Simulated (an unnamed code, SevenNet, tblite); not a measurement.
# How well does each level of theory give the elastic constant C33 of 1T (CdI2-type) HfS₂?

Reference value: 39.4 GPa (measured, temperature not stated, no zero-point or thermal correction; as tabulated in Björkman et al. (2012), arXiv:1206.3542).

**Question.** What do GFN1-xTB, SevenNet-0, LDA, PBEsol give, and how far is each from the reference?

**Answer.** 
```tsv
level (code)	value (GPa)	cell (Å³/atom)	difference (%)
GFN1-xTB (tblite)	32.5	22.98	-17.5
SevenNet-0	8.01	24.91	-80
LDA (unnamed code)	44.9	20.74	+14.0
PBEsol (unnamed code)	17.9	22.15	-55
```

Leaving aside GFN1-xTB (doubt noted below), SevenNet-0 (doubt noted below): The reference's temperature isn't stated, so close values are not ranked against it. Off by more than 25 %, or 35 % on the side where a correction would as a rule narrow the miss (bounds picked here): PBEsol (-55 %).

The reference isn't brought to a static lattice, while the calculations are for one, so the differences are not the levels' errors alone. A static lattice is as a rule stiffer than a warm one, by over a tenth in soft solids.  Density-functional levels without +SOC have no spin–orbit coupling. GFN1-xTB: the cell has another shape than the first-principles one, perhaps another minimum in the same group. SevenNet-0: it was trained on PBE and PBE+U data, which lack a dispersion term, and its layers lie further apart than in the LDA and PBEsol cells, which goes with a soft C33. GFN1-xTB: the method was fitted mainly to molecules. GFN1-xTB: the run uses a supercell at the zone centre in place of a k mesh. LDA: LDA has no dispersion term either, though it tends to give short spacings of layers, chains or molecules. PBEsol: the cell comes from a level without a dispersion term, which matters for the spacing of layers, chains or molecules. Each level is taken at its own relaxed cell. The unnamed code's density-functional and Hartree–Fock values are scalar-relativistic unless marked +SOC, with PAW data made under PBE.

Machine-learned potentials (SevenNet-0) are trained on DFT data: a solid inside that data is no test of them.

Differences are worked out from the printed values.

The unnamed code is a quantum-chemistry and plane-wave program.
